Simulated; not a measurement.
# C₃H₄O: single points with varied inputs

How do the results and run time of C₃H₄O respond when the settings are drawn wide?

Program: an electronic-structure code, Gaussian basis. Level of theory: the settings change from run to run. These are calculated values, not measurements.

1 further run of the same task is left out (it didn't finish).

## (1) The relaxed structure

The structure was relaxed beforehand with PBE0-D4 in a triple-zeta def2 set.

SMILES `C=C1CO1`, 8 atoms, charge 0, spin multiplicity 1.

Atoms are counted from 1 here; the program's logs count them from 0.

Bond lengths: C1–C2 1.314 Å, C1–H5 1.082 Å, C1–H6 1.080 Å, C2–C3 1.429 Å, C2–O4 1.345 Å, C3–O4 1.464 Å, C3–H7 1.086 Å, C3–H8 1.086 Å. Angles: C2–C1–H5 120.9°, C2–C1–H6 119.8°, H5–C1–H6 119.4°, C1–C2–C3 156.7°, C1–C2–O4 139.7°, C3–C2–O4 63.6°, C2–C3–O4 55.4°, C2–C3–H7 120.2°, C2–C3–H8 120.2°, O4–C3–H7 114.3°, O4–C3–H8 114.3°, H7–C3–H8 116.5°, C2–O4–C3 61.0°.

## (2) BLYP/def2-mTZVPP

This run has a grid of angular degree 11, D3(BJ) dispersion, high accuracy.

Contents of in.yaml:

```yaml
crystal:
  periodic: [false, false, false]
  atoms:
    - {symbol: C, position_ang: [-0.815632, 1.093645, -0.384789]}
    - {symbol: C, position_ang: [-0.048554, 0.040636, -0.213772]}
    - {symbol: C, position_ang: [0.721746, -0.917102, 0.514733]}
    - {symbol: O, position_ang: [0.543675, -0.925369, -0.938717]}
    - {symbol: H, position_ang: [-1.146373, 1.384633, -1.372978]}
    - {symbol: H, position_ang: [-1.121675, 1.678575, 0.470386]}
    - {symbol: H, position_ang: [1.729272, -0.675304, 0.839831]}
    - {symbol: H, position_ang: [0.229742, -1.736912, 1.029606]}
basis:
  gaussian: {orbitals: def2-mTZVPP, final_grid: {core_spheres: 5, valence_spheres: 4, degree: 11}}
hamiltonian: {xc: {name: BLYP}, dispersion: d3bj}
accuracy: high
output: {forces: true}
```

Run with:

```bash
$ dft run in.yaml --threads 2 --pin off --events-out ev --progress --plain --max-ram 4352MiB
```

The log of the run, cut to the lines that bear on the results:

```text
Functional definition: BLYP
  name "BLYP"
  cite "Becke, Phys. Rev. A 38, 3098 (1988) doi:10.1103/PhysRevA.38.3098"
  cite "Lee, Yang & Parr, Phys. Rev. B 37, 785 (1988) doi:10.1103/PhysRevB.37.785"
[...]
2167 factors; integrals over basis functions are off by at most 3.6e-9 eV
[...]
mean field -5221.14364692 eV, -191.8734900061 hartree, gradient 3.7e-8 eV, S^2 0.000000; 0 other end points of the search recorded, 0 dependent functions left out
[...]
reference -5221.14369644 eV, -191.8734918260 hartree; 15, 15 occupied and 86, 86 virtual orbitals, 2167 factors
Total energy: -5221.38944364 eV, -191.8825228689 hartree
Atom 0 at    -0.815632     1.093645    -0.384789 Å, force    -0.247666     0.347747    -0.014035 eV/Å
Atom 1 at    -0.048554     0.040636    -0.213772 Å, force    -0.197442     0.342602     0.352826 eV/Å
Atom 2 at     0.721746    -0.917102     0.514733 Å, force     0.152132    -0.058861     0.877038 eV/Å
Atom 3 at     0.543675    -0.925369    -0.938717 Å, force     0.226420    -0.578920    -1.451819 eV/Å
Atom 4 at    -1.146373     1.384633    -1.372978 Å, force    -0.062072     0.050114    -0.205851 eV/Å
Atom 5 at    -1.121675     1.678575     0.470386 Å, force    -0.101636     0.165194     0.119380 eV/Å
Atom 6 at     1.729272    -0.675304     0.839831 Å, force     0.286536    -0.012305     0.139532 eV/Å
Atom 7 at     0.229742    -1.736912     1.029606 Å, force    -0.056272    -0.255571     0.182929 eV/Å
Dipole moment:     0.046687    -0.006683     0.331252 e Å
```

Wall time 2.7 s (2 threads of Arm Neoverse V1, shared host).

Largest force 1.579 eV/Å, dipole 1.61 D.

## (3) HF/x2c-TZVPPall

Set apart from the defaults: coordinates scaled by 0.92.

Contents of in.yaml:

```yaml
crystal:
  periodic: [false, false, false]
  atoms:
    - {symbol: C, position_ang: [-0.750382, 1.006153, -0.354006]}
    - {symbol: C, position_ang: [-0.044670, 0.037385, -0.196671]}
    - {symbol: C, position_ang: [0.664006, -0.843734, 0.473555]}
    - {symbol: O, position_ang: [0.500181, -0.851340, -0.863619]}
    - {symbol: H, position_ang: [-1.054663, 1.273863, -1.263140]}
    - {symbol: H, position_ang: [-1.031941, 1.544289, 0.432755]}
    - {symbol: H, position_ang: [1.590930, -0.621280, 0.772645]}
    - {symbol: H, position_ang: [0.211362, -1.597959, 0.947238]}
basis:
  gaussian: {orbitals: x2c-TZVPPall}
hamiltonian: {xc: {name: HF}}
output: {forces: true}
```

Launched as before.

The log of the run, cut to the lines that bear on the results:

```text
Functional definition: HF
  name "HF"
  cite "Fock, Z. Phys. 61, 126 (1930) doi:10.1007/BF01340294"
  parent pbe
[...]
1117 factors; their error is unknown
[...]
mean field -5192.52420270 eV, -190.8217448300 hartree, gradient 1.6e-5 eV, S^2 0.000000; 0 other end points of the search recorded, 0 dependent functions left out
[...]
reference -5192.52420270 eV, -190.8217448300 hartree; 15, 15 occupied and 165, 165 virtual orbitals, 1117 factors
Total energy: -5192.52420270 eV, -190.8217448300 hartree
Relativity: scalar
Atom 0 at    -0.750382     1.006153    -0.354006 Å, force    -3.061809     4.220946    -0.581986 eV/Å
Atom 1 at    -0.044670     0.037385    -0.196671 Å, force    -0.404735     0.724291     0.853653 eV/Å
Atom 2 at     0.664006    -0.843734     0.473555 Å, force     1.973826    -2.217327     3.196994 eV/Å
Atom 3 at     0.500181    -0.851340    -0.863619 Å, force     2.041601    -3.991297    -6.200005 eV/Å
Atom 4 at    -1.054663     1.273863    -1.263140 Å, force    -1.198833     1.099017    -3.327372 eV/Å
Atom 5 at    -1.031941     1.544289     0.432755 Å, force    -1.136196     2.112805     2.842967 eV/Å
Atom 6 at     1.590930    -0.621280     0.772645 Å, force     3.297500     0.728462     1.303586 eV/Å
Atom 7 at     0.211362    -1.597959     0.947238 Å, force    -1.511355    -2.676898     1.912162 eV/Å
Dipole moment:     0.058936    -0.021958     0.342621 e Å
```

Run time: 2.2 s. Hardware: 2 threads of Arm Neoverse V1, shared host; peak memory 0.35 GiB.

Largest force 7.651 eV/Å, dipole 1.67 D.

## (4) B2GP-PLYP/cc-pVDZ

Options: atoms shaken by 0.08 Å, relativity set to none, the search for lower states set to light.

Contents of in.yaml:

```yaml
crystal:
  periodic: [false, false, false]
  atoms:
    - {symbol: C, position_ang: [-0.646356, 1.063311, -0.300985]}
    - {symbol: C, position_ang: [-0.090357, -0.000310, -0.306539]}
    - {symbol: C, position_ang: [0.682203, -0.821440, 0.535372]}
    - {symbol: O, position_ang: [0.475764, -0.878034, -0.894026]}
    - {symbol: H, position_ang: [-1.060139, 1.508923, -1.542845]}
    - {symbol: H, position_ang: [-1.131763, 1.689326, 0.666149]}
    - {symbol: H, position_ang: [1.810759, -0.690107, 0.857292]}
    - {symbol: H, position_ang: [0.255656, -1.732698, 0.980421]}
basis:
  gaussian: {orbitals: cc-pVDZ}
hamiltonian: {xc: {name: B2GP-PLYP}, pseudopotentials: {relativity: none}}
scf: {lower_state_search: light}
```

The command is unchanged.

The log of the run, cut to the lines that bear on the results:

```text
Functional definition: B2GP-PLYP
  name "B2GP-PLYP"
  cite "Karton, Tarnopolsky, Lamère, Schatz & Martin, J. Phys. Chem. A 112, 12868 (2008) doi:10.1021/jp801805p"
  cite "Becke, Phys. Rev. A 38, 3098 (1988) doi:10.1103/PhysRevA.38.3098"
  cite "Lee, Yang & Parr, Phys. Rev. B 37, 785 (1988) doi:10.1103/PhysRevB.37.785"
[...]
696 factors; integrals over basis functions are off by at most 1.1e-3 eV
[...]
mean field -5204.77728988 eV, -191.2720374783 hartree, gradient 4.6e-6 eV, S^2 0.000000; 0 other end points of the search recorded, 0 dependent functions left out
4 core orbitals not correlated: weight in the atoms' cores, before any rotation towards them, 1.000 or more for the frozen orbitals, at most 0.000 for the correlated occupied ones
reference -5204.77738757 eV, -191.2720410682 hartree; 11, 11 occupied and 61, 61 virtual orbitals, 696 factors
second order -18.24448304 eV of doubles, -0.00000000 eV of singles
Total energy: -5211.34540146 eV, -191.5134111270 hartree
```

Wall time 1.4 s (2 threads of Arm Neoverse V1, shared host).

## (5) r2SCAN50/def2-TZVPD

Set apart from the defaults: density fitting with def2-universal-jkfit.

Contents of in.yaml:

```yaml
crystal:
  periodic: [false, false, false]
  atoms:
    - {symbol: C, position_ang: [-0.815632, 1.093645, -0.384789]}
    - {symbol: C, position_ang: [-0.048554, 0.040636, -0.213772]}
    - {symbol: C, position_ang: [0.721746, -0.917102, 0.514733]}
    - {symbol: O, position_ang: [0.543675, -0.925369, -0.938717]}
    - {symbol: H, position_ang: [-1.146373, 1.384633, -1.372978]}
    - {symbol: H, position_ang: [-1.121675, 1.678575, 0.470386]}
    - {symbol: H, position_ang: [1.729272, -0.675304, 0.839831]}
    - {symbol: H, position_ang: [0.229742, -1.736912, 1.029606]}
basis:
  gaussian: {orbitals: def2-TZVPD, fitting: {mean_field: def2-universal-jkfit}}
hamiltonian: {xc: {name: r2SCAN50}}
output: {forces: true}
```

Launched as before.

The log of the run, cut to the lines that bear on the results:

```text
Functional definition: r2SCAN50
  name "r2SCAN50"
  cite "Bursch, Neugebauer, Ehlert & Grimme, J. Chem. Phys. 156, 134105 (2022) doi:10.1063/5.0086040"
  cite "Furness, Kaplan, Ning, Perdew & Sun, J. Phys. Chem. Lett. 11, 8208 (2020) doi:10.1021/acs.jpclett.0c02405"
  cite "Furness, Kaplan, Ning, Perdew & Sun, J. Phys. Chem. Lett. 11, 9248 (2020) doi:10.1021/acs.jpclett.0c03077"
  parent r2scan
[...]
374 factors; integrals over basis functions are off by at most 8.8e-1 eV
[...]
mean field -5218.66837316 eV, -191.7825253731 hartree, gradient 2.1e-5 eV, S^2 0.000000; 0 other end points of the search recorded, 0 dependent functions left out
[...]
reference -5218.66838088 eV, -191.7825256570 hartree; 15, 15 occupied and 172, 172 virtual orbitals, 374 factors
Total energy: -5218.66838088 eV, -191.7825256570 hartree
Atom 0 at    -0.815632     1.093645    -0.384789 Å, force     0.233017    -0.324010     0.026369 eV/Å
Atom 1 at    -0.048554     0.040636    -0.213772 Å, force     0.039351    -0.085246    -0.171808 eV/Å
Atom 2 at     0.721746    -0.917102     0.514733 Å, force    -0.107392     0.074483    -0.427120 eV/Å
Atom 3 at     0.543675    -0.925369    -0.938717 Å, force    -0.202761     0.441341     0.865713 eV/Å
Atom 4 at    -1.146373     1.384633    -1.372978 Å, force     0.115475    -0.112354     0.289361 eV/Å
Atom 5 at    -1.121675     1.678575     0.470386 Å, force     0.113049    -0.202362    -0.240996 eV/Å
Atom 6 at     1.729272    -0.675304     0.839831 Å, force    -0.329810    -0.061582    -0.141080 eV/Å
Atom 7 at     0.229742    -1.736912     1.029606 Å, force     0.139070     0.269730    -0.200440 eV/Å
Dipole moment:     0.036217     0.014304     0.365928 e Å
```

Wall time 4.2 s (2 threads of Arm Neoverse V1, shared host).

Largest force 0.993 eV/Å, dipole 1.77 D.

## (6) BHLYP/def2-mTZVP

This run has atoms shaken by 0.15 Å, D3(BJ) with three-body dispersion.

Contents of in.yaml:

```yaml
crystal:
  periodic: [false, false, false]
  atoms:
    - {symbol: C, position_ang: [-1.087629, 1.299424, -0.117674]}
    - {symbol: C, position_ang: [-0.092664, 0.056838, 0.187986]}
    - {symbol: C, position_ang: [0.774685, -1.077178, 0.309802]}
    - {symbol: O, position_ang: [0.552859, -0.772386, -0.761125]}
    - {symbol: H, position_ang: [-0.760386, 1.417944, -1.354422]}
    - {symbol: H, position_ang: [-0.973120, 1.781037, 0.436126]}
    - {symbol: H, position_ang: [1.627418, -0.636090, 0.582878]}
    - {symbol: H, position_ang: [-0.051911, -1.664090, 1.000913]}
basis:
  gaussian: {orbitals: def2-mTZVP}
hamiltonian: {xc: {name: BHLYP}, dispersion: d3bjatm}
output: {forces: true}
```

Same command.

The log of the run, cut to the lines that bear on the results:

```text
Functional definition: BHLYP
  name "BHLYP"
  cite "Becke, J. Chem. Phys. 98, 1372 (1993) doi:10.1063/1.464304"
  cite "Becke, Phys. Rev. A 38, 3098 (1988) doi:10.1103/PhysRevA.38.3098"
  cite "Lee, Yang & Parr, Phys. Rev. B 37, 785 (1988) doi:10.1103/PhysRevB.37.785"
[...]
880 factors; integrals over basis functions are off by at most 1.0e-3 eV
[...]
mean field -5207.89026361 eV, -191.3864371528 hartree, gradient 3.8e-5 eV, S^2 0.000000; 0 other end points of the search recorded, 0 dependent functions left out
[...]
reference -5207.89042504 eV, -191.3864430853 hartree; 15, 15 occupied and 78, 78 virtual orbitals, 880 factors
Total energy: -5208.04165734 eV, -191.3920007699 hartree
Atom 0 at    -1.087629     1.299424    -0.117674 Å, force     2.091310   -29.943978   -29.680262 eV/Å
Atom 1 at    -0.092664     0.056838     0.187986 Å, force    -4.191293     6.829698    -3.108407 eV/Å
Atom 2 at     0.774685    -1.077178     0.309802 Å, force    -1.220487    -4.840865    20.192822 eV/Å
Atom 3 at     0.552859    -0.772386    -0.761125 Å, force    -6.748903     4.866113   -19.905564 eV/Å
Atom 4 at    -0.760386     1.417944    -1.354422 Å, force    -1.777397     0.450836     4.201393 eV/Å
Atom 5 at    -0.973120     1.781037     0.436126 Å, force     4.427130    23.904668    26.482650 eV/Å
Atom 6 at     1.627418    -0.636090     0.582878 Å, force     4.295245    -0.533614     3.302623 eV/Å
Atom 7 at    -0.051911    -1.664090     1.000913 Å, force     3.124396    -0.732858    -1.485255 eV/Å
Dipole moment:     0.284683    -0.061641     0.188658 e Å
```

Wall time 1.6 s (2 threads of Arm Neoverse V1, shared host).

Largest force 42.213 eV/Å, dipole 1.67 D.

## (7) wPBEh/cc-pVTZ-DK

Options: charge +1, multiplicity 2, atoms shaken by 0.08 Å.

Contents of in.yaml:

```yaml
crystal:
  periodic: [false, false, false]
  atoms:
    - {symbol: C, position_ang: [-0.793416, 1.155459, -0.426781]}
    - {symbol: C, position_ang: [-0.002574, 0.053362, -0.252605]}
    - {symbol: C, position_ang: [0.798505, -0.878859, 0.552862]}
    - {symbol: O, position_ang: [0.643178, -1.014443, -0.977044]}
    - {symbol: H, position_ang: [-1.214533, 1.408073, -1.431225]}
    - {symbol: H, position_ang: [-1.082220, 1.614870, 0.331134]}
    - {symbol: H, position_ang: [1.695168, -0.443225, 0.842256]}
    - {symbol: H, position_ang: [0.167989, -1.710746, 0.971099]}
basis:
  gaussian: {orbitals: cc-pVTZ-DK}
total_charge: 1
magnetization: {spin_polarized: true, initial_magnetization: 1}
hamiltonian: {xc: {name: wPBEh}}
output: {forces: true}
```

Launched as before.

The log of the run, cut to the lines that bear on the results:

```text
Functional definition: wPBEh
  name "wPBEh"
  cite "Heyd, Scuseria & Ernzerhof, J. Chem. Phys. 118, 8207 (2003) doi:10.1063/1.1564060"
  cite "Krukau, Vydrov, Izmaylov & Scuseria, J. Chem. Phys. 125, 224106 (2006) doi:10.1063/1.2404663"
  cite "Heyd & Scuseria, J. Chem. Phys. 120, 7274 (2004) doi:10.1063/1.1668634"
  cite "Ernzerhof & Perdew, J. Chem. Phys. 109, 3313 (1998) doi:10.1063/1.476928"
  cite "Perdew, Burke & Ernzerhof, Phys. Rev. Lett. 77, 3865 (1996) doi:10.1103/PhysRevLett.77.3865"
  parent pbe
[...]
929 factors; their error is unknown
90 factors; integrals over basis functions are off by at most 4.1e-7 eV
[...]
mean field -5209.37182081 eV, -191.4408833756 hartree, gradient 3.7e-5 eV, S^2 0.766679; 0 other end points of the search recorded, 0 dependent functions left out
[...]
reference -5209.37185120 eV, -191.4408844925 hartree; 15, 14 occupied and 161, 162 virtual orbitals, 929 factors
Total energy: -5209.37185120 eV, -191.4408844925 hartree
Relativity: scalar
Atom 0 at    -0.793416     1.155459    -0.426781 Å, force     1.673602    -4.287060    -8.317794 eV/Å
Atom 1 at    -0.002574     0.053362    -0.252605 Å, force     3.022269    -4.810935    -1.364167 eV/Å
Atom 2 at     0.798505    -0.878859     0.552862 Å, force    -3.964822    -0.342455    -1.626575 eV/Å
Atom 3 at     0.643178    -1.014443    -0.977044 Å, force    -2.231231     4.598382     2.340030 eV/Å
Atom 4 at    -1.214533     1.408073    -1.431225 Å, force     0.579022    -0.148222     0.880101 eV/Å
Atom 5 at    -1.082220     1.614870     0.331134 Å, force    -2.452440     4.322162     6.849717 eV/Å
Atom 6 at     1.695168    -0.443225     0.842256 Å, force     1.929685    -0.222731     0.891515 eV/Å
Atom 7 at     0.167989    -1.710746     0.971099 Å, force     1.443914     0.890859     0.347174 eV/Å
Dipole moment:    -0.274639     0.424663     0.334326 e Å
```

Wall time 5.5 s (2 threads of Arm Neoverse V1, shared host); peak memory 0.39 GiB.

Largest force 9.506 eV/Å, ⟨S²⟩ 0.767.

## (8) CAM-B3LYP/ANO-RCC-VTZP

Contents of in.yaml:

```yaml
crystal:
  periodic: [false, false, false]
  atoms:
    - {symbol: C, position_ang: [-0.815632, 1.093645, -0.384789]}
    - {symbol: C, position_ang: [-0.048554, 0.040636, -0.213772]}
    - {symbol: C, position_ang: [0.721746, -0.917102, 0.514733]}
    - {symbol: O, position_ang: [0.543675, -0.925369, -0.938717]}
    - {symbol: H, position_ang: [-1.146373, 1.384633, -1.372978]}
    - {symbol: H, position_ang: [-1.121675, 1.678575, 0.470386]}
    - {symbol: H, position_ang: [1.729272, -0.675304, 0.839831]}
    - {symbol: H, position_ang: [0.229742, -1.736912, 1.029606]}
basis:
  gaussian: {orbitals: ANO-RCC-VTZP}
hamiltonian: {xc: {name: CAM-B3LYP}}
```

The command is unchanged.

The log of the run, cut to the lines that bear on the results:

```text
Functional definition: CAM-B3LYP
  name "CAM-B3LYP"
  cite "Yanai, Tew & Handy, Chem. Phys. Lett. 393, 51 (2004) doi:10.1016/j.cplett.2004.06.011"
  cite "Iikura, Tsuneda, Yanai & Hirao, J. Chem. Phys. 115, 3540 (2001) doi:10.1063/1.1383587"
  cite "Becke, Phys. Rev. A 38, 3098 (1988) doi:10.1103/PhysRevA.38.3098"
  cite "Lee, Yang & Parr, Phys. Rev. B 37, 785 (1988) doi:10.1103/PhysRevB.37.785"
  cite "Vosko, Wilk & Nusair, Can. J. Phys. 58, 1200 (1980) doi:10.1139/p80-159"
[...]
  # Exact exchange under (alpha + beta erf(omega r))/r, Becke's under what is left of 1/r.
[...]
1073 factors; their error is unknown
346 factors; integrals over basis functions are off by at most 1.5e-5 eV
[...]
mean field -5223.41765530 eV, -191.9570582727 hartree, gradient 2.4e-5 eV, S^2 0.000000; 0 other end points of the search recorded, 0 dependent functions left out
reference -5223.41780163 eV, -191.9570636503 hartree; 15, 15 occupied and 161, 161 virtual orbitals, 1073 factors
Total energy: -5223.41780163 eV, -191.9570636503 hartree
Relativity: scalar
```

Run time: 5.5 s. Hardware: 2 threads of Arm Neoverse V1, shared host; peak memory 0.35 GiB.

## (9) HSE06/pcseg-2

Options: finite nuclei, D3(BJ) dispersion.

in.yaml: that of step 8 with these lines changed.

```diff
@@ -12,3 +12,3 @@
 basis:
-  gaussian: {orbitals: ANO-RCC-VTZP}
-hamiltonian: {xc: {name: CAM-B3LYP}}
+  gaussian: {orbitals: pcseg-2, nuclear_model: gaussian}
+hamiltonian: {xc: {name: HSE06}, dispersion: d3bj}
```

The command is unchanged.

The log of the run, cut to the lines that bear on the results:

```text
Functional definition: HSE06
  name "HSE06"
  cite "Heyd, Scuseria & Ernzerhof, J. Chem. Phys. 118, 8207 (2003) doi:10.1063/1.1564060"
  cite "Krukau, Vydrov, Izmaylov & Scuseria, J. Chem. Phys. 125, 224106 (2006) doi:10.1063/1.2404663"
  cite "Heyd & Scuseria, J. Chem. Phys. 120, 7274 (2004) doi:10.1063/1.1668634"
  cite "Ernzerhof & Perdew, J. Chem. Phys. 109, 3313 (1998) doi:10.1063/1.476928"
  cite "Perdew, Burke & Ernzerhof, Phys. Rev. Lett. 77, 3865 (1996) doi:10.1103/PhysRevLett.77.3865"
  parent pbe
[...]
  # The whole range is PBE's own exchange, as in plane waves. The composition of these papers is wPBEh.
[...]
842 factors; their error is unknown
73 factors; integrals over basis functions are off by at most 4.3e-7 eV
[...]
mean field -5216.63515878 eV, -191.7078061229 hartree, gradient 5.5e-5 eV, S^2 0.000000; 0 other end points of the search recorded, 0 dependent functions left out
reference -5216.63520096 eV, -191.7078076729 hartree; 15, 15 occupied and 161, 161 virtual orbitals, 842 factors
Total energy: -5216.70498293 eV, -191.7103721130 hartree
```

Wall time 2.2 s (2 threads of Arm Neoverse V1, shared host); peak memory 0.31 GiB.

## (10) B97/6-31G

This run has charge +1, multiplicity 2.

in.yaml: that of step 9 with these lines changed.

```diff
@@ -12,3 +12,5 @@
 basis:
-  gaussian: {orbitals: pcseg-2, nuclear_model: gaussian}
-hamiltonian: {xc: {name: HSE06}, dispersion: d3bj}
+  gaussian: {orbitals: 6-31G}
+total_charge: 1
+magnetization: {spin_polarized: true, initial_magnetization: 1}
+hamiltonian: {xc: {name: B97}}
```

Launched as before.

The log of the run, cut to the lines that bear on the results:

```text
Functional definition: B97
  name "B97"
  cite "Becke, J. Chem. Phys. 107, 8554 (1997) doi:10.1063/1.475007"
[...]
      + integral(e_c_pw_opposite_spin*poly(b97_u_opposite, cos0, cos1, cos2))
584 factors; integrals over basis functions are off by at most 2.3e-4 eV
[...]
mean field -5207.86423095 eV, -191.3854804704 hartree, gradient 2.0e-5 eV, S^2 0.760588; 0 other end points of the search recorded, 0 dependent functions left out
reference -5207.86424407 eV, -191.3854809524 hartree; 15, 14 occupied and 29, 30 virtual orbitals, 584 factors
Total energy: -5207.86424407 eV, -191.3854809524 hartree
```

It took 2.9 s on 2 threads of Arm Neoverse V1, shared host.

⟨S²⟩ 0.761.

## (11) All runs side by side

```csv
level,charge,multiplicity,geometry,functions,energy (eV),time
BLYP/def2-mTZVPP,0,1,relaxed,101,-5221.389,2.7 s
HF/x2c-TZVPPall,0,1,scaled,180,-5192.524,2.2 s
B2GP-PLYP/cc-pVDZ,0,1,shaken,76,-5211.345,1.4 s
r2SCAN50/def2-TZVPD,0,1,relaxed,187,-5218.668,4.2 s
BHLYP/def2-mTZVP,0,1,shaken,93,-5208.042,1.6 s
wPBEh/cc-pVTZ-DK,1,2,shaken,176,-5209.372,5.5 s
CAM-B3LYP/ANO-RCC-VTZP,0,1,relaxed,176,-5223.418,5.5 s
HSE06/pcseg-2,0,1,relaxed,176,-5216.705,2.2 s
B97/6-31G,1,2,relaxed,44,-5207.864,2.9 s
```

## (12) Outcome

| quantity | value |
| --- | --- |
| runs | 9 |
| quickest | B2GP-PLYP/cc-pVDZ, 1.4 s |
| slowest | wPBEh/cc-pVTZ-DK, 5.5 s |
| spread of total energies, same state and geometry | 6.7 eV |
| dipole, same state and geometry | 1.61 to 1.77 D |

What this shows: wPBEh/cc-pVTZ-DK took 4 times as long as B2GP-PLYP/cc-pVDZ. The jobs differ in tasks and options as well as level. The totals spread over 7 eV; they can't be compared across methods or bases. At the PBE0-D4/def2-TZVP geometry and in the same state, runs without warnings or point charges leave forces up to 1.58 eV/Å (BLYP/def2-mTZVPP), against 42.2 eV/Å where the atoms were moved.
